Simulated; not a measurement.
# The beryllium atom (singlet): density functionals in def2-TZVP

What do functionals of several rungs give for the beryllium atom (singlet)?

The runs use an electronic-structure code, Gaussian basis; def2-TZVP, all electrons in the functionals, frozen cores in the correlation of double hybrids and RPA.

The runs, in order: SPW92, PBE, BLYP, revPBE, r2SCAN, B97M-V, PBE0, B3LYP, r2SCANh, r2SCAN0, BHLYP, CAM-B3LYP, wB97X-V, wB97M-V, HSE06, B2PLYP, PBE-QIDH, RPA-PBE.

## Step 1: The atom

A free atom, in its lowest state of this spin that the program finds.

1 atom, charge 0, spin multiplicity 1.

No dispersion term is added; B97M-V, wB97X-V, wB97M-V hold VV10 nonlocal correlation. B3LYP takes the VWN-RPA correlation. HSE06 is the plane-wave form.

## Step 2: SPW92 (unrestricted)

in.yaml

```yaml
crystal:
  periodic: [false, false, false]
  atoms:
    - {symbol: Be, position_ang: [0.000000, 0.000000, 0.000000]}
basis:
  gaussian: {orbitals: def2-TZVP}
magnetization: {spin_polarized: true, initial_magnetization: 0}
hamiltonian: {xc: {name: SPW92}}
```

The run is started by

```sh
$ dft run in.yaml --threads 1 --pin off --events-out ev --progress --plain --max-ram 2393MiB
```

Standard output:

```text
Functional definition: SPW92
  name "SPW92"
  cite "Dirac, Proc. Camb. Phil. Soc. 26, 376 (1930) doi:10.1017/S0305004100016108"
  cite "Slater, Phys. Rev. 81, 385 (1951) doi:10.1103/PhysRev.81.385"
  cite "Perdew & Wang, Phys. Rev. B 45, 13244 (1992) doi:10.1103/PhysRevB.45.13244"
  exchange = slater_x
  correlation = pw_c
134 factors; their error is unknown
mean field evaluation 1: about -393.0686 eV, gradient 1.0e0 eV
mean field evaluation 2: about -393.0695 eV, gradient 1.5e-1 eV
mean field evaluation 4: about -393.0675 eV, gradient 1.0e-2 eV
mean field evaluation 8: about -393.0675 eV, gradient 6.8e-6 eV
mean field -393.06745482 eV, -14.4449625340 hartree, gradient 6.8e-6 eV, S^2 0.000000; 0 other end points of the search recorded, 0 dependent functions left out
reference -393.06748558 eV, -14.4449636642 hartree; 2, 2 occupied and 17, 17 virtual orbitals, 134 factors
Total energy: -393.06748558 eV, -14.4449636642 hartree
```

Wall time 0.09 s (1 thread of Arm Neoverse V2, shared host).

From the report: ⟨S²⟩ of the determinant 0.000 (pure singlet: 0.00).

## Step 3: PBE (unrestricted)

in.yaml: that of step 2 with these lines changed.

```diff
@@ -7,2 +7,3 @@
 magnetization: {spin_polarized: true, initial_magnetization: 0}
-hamiltonian: {xc: {name: SPW92}}
+hamiltonian: {xc: {name: PBE}}
+output: {orbitals: {seedname: orbitals}}
```

Launched as before.

Standard output:

```text
Functional definition: PBE
  name "PBE"
  cite "Perdew, Burke & Ernzerhof, Phys. Rev. Lett. 77, 3865 (1996) doi:10.1103/PhysRevLett.77.3865"
  parent pbe
  parameter kappa = 0.804
  parameter beta = 0.06672455060314922
  exchange = pbe_x(kappa = kappa, mu = beta*pi^2/3)
  correlation = pbe_c(beta = beta)
134 factors; their error is unknown
mean field evaluation 1: about -398.0568 eV, gradient 2.0e-1 eV
mean field evaluation 2: about -398.0572 eV, gradient 4.8e-2 eV
mean field evaluation 4: about -398.0548 eV, gradient 2.7e-3 eV
mean field evaluation 8: about -398.0548 eV, gradient 3.3e-6 eV
mean field -398.05479773 eV, -14.6282440055 hartree, gradient 3.3e-6 eV, S^2 0.000000; 1 other end points of the search recorded, 0 dependent functions left out
reference -398.05482979 eV, -14.6282451836 hartree; 2, 2 occupied and 17, 17 virtual orbitals, 134 factors
Total energy: -398.05482979 eV, -14.6282451836 hartree
```

Run time: 0.18 s. Hardware: 1 thread of Arm Neoverse V2, shared host.

From the report: ⟨S²⟩ of the determinant 0.000 (pure singlet: 0.00).

## Step 4: BLYP (unrestricted)

in.yaml: that of step 3 with these lines changed.

```diff
@@ -7,3 +7,2 @@
 magnetization: {spin_polarized: true, initial_magnetization: 0}
-hamiltonian: {xc: {name: PBE}}
-output: {orbitals: {seedname: orbitals}}
+hamiltonian: {xc: {name: BLYP}}
```

Same command.

Standard output:

```text
Functional definition: BLYP
  name "BLYP"
  cite "Becke, Phys. Rev. A 38, 3098 (1988) doi:10.1103/PhysRevA.38.3098"
  cite "Lee, Yang & Parr, Phys. Rev. B 37, 785 (1988) doi:10.1103/PhysRevB.37.785"
  parameter beta = 0.0042
  parameter a = 0.04918
  parameter b = 0.132
  parameter c = 0.2533
  parameter d = 0.349
  exchange = b88_x(beta = beta)
  correlation = lyp_c(a = a, b = b, c = c, d = d)
134 factors; their error is unknown
mean field evaluation 1: about -398.9110 eV, gradient 2.4e-1 eV
mean field evaluation 2: about -398.9119 eV, gradient 1.0e-1 eV
mean field evaluation 4: about -398.9099 eV, gradient 1.7e-2 eV
mean field evaluation 8: about -398.9099 eV, gradient 5.1e-6 eV
mean field -398.90991192 eV, -14.6596688722 hartree, gradient 5.0e-6 eV, S^2 0.000000; 1 other end points of the search recorded, 0 dependent functions left out
reference -398.91012267 eV, -14.6596766171 hartree; 2, 2 occupied and 17, 17 virtual orbitals, 134 factors
Total energy: -398.91012267 eV, -14.6596766171 hartree
```

Run time: 0.18 s. Hardware: 1 thread of Arm Neoverse V2, shared host.

From the report: ⟨S²⟩ of the determinant 0.000 (pure singlet: 0.00).

## Step 5: revPBE (unrestricted)

in.yaml: that of step 4 with these lines changed.

```diff
@@ -7,2 +7,2 @@
 magnetization: {spin_polarized: true, initial_magnetization: 0}
-hamiltonian: {xc: {name: BLYP}}
+hamiltonian: {xc: {name: revPBE}}
```

The command is unchanged.

Standard output:

```text
Functional definition: revPBE
  name "revPBE"
  cite "Zhang & Yang, Phys. Rev. Lett. 80, 890 (1998) doi:10.1103/PhysRevLett.80.890"
  cite "Perdew, Burke & Ernzerhof, Phys. Rev. Lett. 77, 3865 (1996) doi:10.1103/PhysRevLett.77.3865"
  parameter kappa = 1.245
  parameter beta = 0.06672455060314922
  exchange = pbe_x(kappa = kappa, mu = beta*pi^2/3)
  correlation = pbe_c(beta = beta)
134 factors; their error is unknown
mean field evaluation 1: about -398.9937 eV, gradient 1.7e-1 eV
mean field evaluation 2: about -398.9941 eV, gradient 5.7e-2 eV
mean field evaluation 4: about -398.9915 eV, gradient 2.9e-3 eV
mean field evaluation 8: about -398.9915 eV, gradient 3.9e-6 eV
mean field -398.99152499 eV, -14.6626680971 hartree, gradient 3.9e-6 eV, S^2 0.000000; 1 other end points of the search recorded, 0 dependent functions left out
reference -398.99156468 eV, -14.6626695558 hartree; 2, 2 occupied and 17, 17 virtual orbitals, 134 factors
Total energy: -398.99156468 eV, -14.6626695558 hartree
```

Run time: 0.18 s. Hardware: 1 thread of Arm Neoverse V2, shared host.

From the report: ⟨S²⟩ of the determinant 0.000 (pure singlet: 0.00).

## Step 6: r2SCAN (unrestricted)

in.yaml: that of step 5 with these lines changed.

```diff
@@ -7,2 +7,2 @@
 magnetization: {spin_polarized: true, initial_magnetization: 0}
-hamiltonian: {xc: {name: revPBE}}
+hamiltonian: {xc: {name: r2SCAN}}
```

The command is unchanged.

Standard output:

```text
Functional definition: r2SCAN
  name "r2SCAN"
  cite "Furness, Kaplan, Ning, Perdew & Sun, J. Phys. Chem. Lett. 11, 8208 (2020) doi:10.1021/acs.jpclett.0c02405"
  cite "Furness, Kaplan, Ning, Perdew & Sun, J. Phys. Chem. Lett. 11, 9248 (2020) doi:10.1021/acs.jpclett.0c03077"
  parent r2scan
  parameter k0 = 0.174
  parameter k1 = 0.065
  parameter a1 = 4.9479
  exchange = r2scan_x(k0 = k0, k1 = k1, a1 = a1)
  correlation = r2scan_c
134 factors; their error is unknown
mean field evaluation 1: about -398.5912 eV, gradient 7.3e-2 eV
mean field evaluation 2: about -398.5897 eV, gradient 8.7e-2 eV
mean field evaluation 4: about -398.5898 eV, gradient 2.5e-3 eV
mean field evaluation 8: about -398.5898 eV, gradient 1.2e-6 eV
mean field evaluation 16: about -397.7729 eV, gradient 3.7e0 eV
mean field -398.58976532 eV, -14.6479037016 hartree, gradient 1.8e-6 eV, S^2 0.000000; 2 other end points of the search recorded, 0 dependent functions left out
reference -398.58978462 eV, -14.6479044108 hartree; 2, 2 occupied and 17, 17 virtual orbitals, 134 factors
Total energy: -398.58978462 eV, -14.6479044108 hartree
```

Run time: 0.72 s. Hardware: 1 thread of Arm Neoverse V2, shared host.

From the report: ⟨S²⟩ of the determinant 0.000 (pure singlet: 0.00).

## Step 7: B97M-V (unrestricted)

in.yaml: that of step 6 with these lines changed.

```diff
@@ -7,2 +7,2 @@
 magnetization: {spin_polarized: true, initial_magnetization: 0}
-hamiltonian: {xc: {name: r2SCAN}}
+hamiltonian: {xc: {name: B97M-V}}
```

The command is unchanged.

Standard output, cut to the lines that bear on the results:

```text
Functional definition: B97M-V
  name "B97M-V"
  cite "Mardirossian & Head-Gordon, J. Chem. Phys. 142, 074111 (2015) doi:10.1063/1.4907719"
  cite "Becke, J. Chem. Phys. 107, 8554 (1997) doi:10.1063/1.475007"
  cite "Vydrov & Van Voorhis, J. Chem. Phys. 133, 244103 (2010) doi:10.1063/1.3521275"
  # Of w^i u^j: cxij and so on, Table III.
[...]
  gx(w, u) = cx00 + cx01*u + cx02*u^2 + (cx10 + cx11*u)*w
  gss(w, u) = css00 + css02*u^2 + css10*w + (css32*w^3 + css42*w^4)*u^2
  gos(w, u) = cos00 + cos01*u + cos03*u^3 + cos10*w + cos32*w^3*u^2
[...]
      + integral(e_c_pw_mod_opposite_spin*gos(b97_w_opposite, b97_u_opposite)) + vv10(b, c)
134 factors; their error is unknown
[...]
mean field -399.69005369 eV, -14.6883385534 hartree, gradient 1.7e-5 eV, S^2 0.000000; 0 other end points of the search recorded, 0 dependent functions left out
reference -399.69010101 eV, -14.6883402923 hartree; 2, 2 occupied and 17, 17 virtual orbitals, 134 factors
Total energy: -399.69010101 eV, -14.6883402923 hartree
```

Wall time 0.48 s (1 thread of Arm Neoverse V2, shared host).

From the report: ⟨S²⟩ of the determinant 0.000 (pure singlet: 0.00).

## Step 8: PBE0 (unrestricted)

in.yaml: that of step 7 with these lines changed.

```diff
@@ -7,2 +7,3 @@
 magnetization: {spin_polarized: true, initial_magnetization: 0}
-hamiltonian: {xc: {name: B97M-V}}
+hamiltonian: {xc: {name: PBE0}}
+output: {orbitals: {seedname: orbitals}}
```

Launched as before.

Standard output:

```text
Functional definition: PBE0
  name "PBE0"
  cite "Adamo & Barone, J. Chem. Phys. 110, 6158 (1999) doi:10.1063/1.478522"
  cite "Perdew, Burke & Ernzerhof, Phys. Rev. Lett. 77, 3865 (1996) doi:10.1103/PhysRevLett.77.3865"
  parent pbe
  parameter a = 0.25
  parameter kappa = 0.804
  parameter beta = 0.06672455060314922
  exchange = (1 - a)*pbe_x(kappa = kappa, mu = beta*pi^2/3) + a*exact_x
  correlation = pbe_c(beta = beta)
134 factors; their error is unknown
mean field evaluation 1: about -398.2542 eV, gradient 8.5e-2 eV
mean field evaluation 2: about -398.2520 eV, gradient 7.8e-2 eV
mean field evaluation 4: about -398.2520 eV, gradient 9.6e-4 eV
mean field evaluation 8: about -398.2520 eV, gradient 5.4e-5 eV
mean field evaluation 16: about -398.2520 eV, gradient 6.7e-6 eV
mean field -398.25203040 eV, -14.6354921722 hartree, gradient 6.7e-6 eV, S^2 0.000000; 1 other end points of the search recorded, 0 dependent functions left out
reference -398.25205374 eV, -14.6354930298 hartree; 2, 2 occupied and 17, 17 virtual orbitals, 134 factors
Total energy: -398.25205374 eV, -14.6354930298 hartree
```

It took 0.18 s on 1 thread of Arm Neoverse V2, shared host.

From the report: ⟨S²⟩ of the determinant 0.000 (pure singlet: 0.00).

## Step 9: B3LYP (unrestricted)

in.yaml: that of step 8 with these lines changed.

```diff
@@ -7,3 +7,2 @@
 magnetization: {spin_polarized: true, initial_magnetization: 0}
-hamiltonian: {xc: {name: PBE0}}
-output: {orbitals: {seedname: orbitals}}
+hamiltonian: {xc: {name: B3LYP}}
```

The command is unchanged.

Standard output:

```text
Functional definition: B3LYP
  name "B3LYP"
  cite "Stephens, Devlin, Chabalowski & Frisch, J. Phys. Chem. 98, 11623 (1994) doi:10.1021/j100096a001"
  cite "Becke, Phys. Rev. A 38, 3098 (1988) doi:10.1103/PhysRevA.38.3098"
  cite "Lee, Yang & Parr, Phys. Rev. B 37, 785 (1988) doi:10.1103/PhysRevB.37.785"
  cite "Vosko, Wilk & Nusair, Can. J. Phys. 58, 1200 (1980) doi:10.1139/p80-159"
  parameter a0 = 0.2
  parameter ax = 0.72
  parameter ac = 0.81
  exchange = (1 - a0 - ax)*slater_x + ax*b88_x + a0*exact_x
  correlation = (1 - ac)*vwn_rpa_c + ac*lyp_c
134 factors; their error is unknown
mean field evaluation 1: about -399.2475 eV, gradient 1.2e-1 eV
mean field evaluation 2: about -399.2477 eV, gradient 2.9e-2 eV
mean field evaluation 4: about -399.2458 eV, gradient 1.0e-3 eV
mean field evaluation 8: about -399.2458 eV, gradient 6.0e-6 eV
mean field -399.24582983 eV, -14.6720136277 hartree, gradient 6.0e-6 eV, S^2 0.000000; 1 other end points of the search recorded, 0 dependent functions left out
reference -399.24599175 eV, -14.6720195781 hartree; 2, 2 occupied and 17, 17 virtual orbitals, 134 factors
Total energy: -399.24599175 eV, -14.6720195781 hartree
```

Wall time 0.21 s (1 thread of Arm Neoverse V2, shared host).

From the report: ⟨S²⟩ of the determinant 0.000 (pure singlet: 0.00).

## Step 10: r2SCANh (unrestricted)

in.yaml: that of step 9 with these lines changed.

```diff
@@ -7,2 +7,2 @@
 magnetization: {spin_polarized: true, initial_magnetization: 0}
-hamiltonian: {xc: {name: B3LYP}}
+hamiltonian: {xc: {name: r2SCANh}}
```

The command is unchanged.

Standard output, cut to the lines that bear on the results:

```text
Functional definition: r2SCANh
  name "r2SCANh"
  cite "Bursch, Neugebauer, Ehlert & Grimme, J. Chem. Phys. 156, 134105 (2022) doi:10.1063/5.0086040"
  cite "Furness, Kaplan, Ning, Perdew & Sun, J. Phys. Chem. Lett. 11, 8208 (2020) doi:10.1021/acs.jpclett.0c02405"
  cite "Furness, Kaplan, Ning, Perdew & Sun, J. Phys. Chem. Lett. 11, 9248 (2020) doi:10.1021/acs.jpclett.0c03077"
  parent r2scan
[...]
134 factors; their error is unknown
[...]
mean field -398.60948808 eV, -14.6486284999 hartree, gradient 4.5e-6 eV, S^2 0.000000; 2 other end points of the search recorded, 0 dependent functions left out
reference -398.60950578 eV, -14.6486291501 hartree; 2, 2 occupied and 17, 17 virtual orbitals, 134 factors
Total energy: -398.60950578 eV, -14.6486291501 hartree
```

It took 0.72 s on 1 thread of Arm Neoverse V2, shared host.

From the report: ⟨S²⟩ of the determinant 0.000 (pure singlet: 0.00).

(Part 1 of 2 ends here.)
